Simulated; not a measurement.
LaSe (rock salt, space group No. 225), PBEsol (plane waves, PAW), all energies at zero smearing, with the estimated change up to a 700 eV cutoff added, with one set of potentials and settings (totals compare only within such a set). Cell of 2 atoms (1 Se, 1 La): -11589.542 eV.

| element | reference phase | E (eV/atom) |
|---|---|---|
| Se | P3_121, 3 atoms in the cell | -5424.2079 |
| La | P6_3/mmc, 4 atoms in the cell | -6161.2767 |

Formation energy per atom, worked out: (-11589.542 − 1×(-5424.2079) − 1×(-6161.2767))/2 = -2.029 eV/atom (-196 kJ per mol of atoms), at 0 K, without zero-point energy or fitted corrections.

Measured, for comparison: ΔH_f (eV/atom) -2.10 [room temperature; 298 K; as given in Amanda Wang, Ryan Kingsbury, Matthew McDermott et al., Scientific Reports (2021), doi:10.1038/s41598-021-94550-5] against -2.03. The calculation is for a static lattice.

Space group Fm-3m (rock salt). The workflow started from an entry of the Crystallography Open Database (COD). Whether it is the stable phase at ambient conditions was not checked. The PBEsol relaxation kept the symmetry of its start; whether a distortion lowers the energy is not shown. The references are the lowest solids computed at this level, not always the standard phases. Spin–orbit coupling is left out wherever it is not named.

Potentials: the later of the program's two PAW sets.
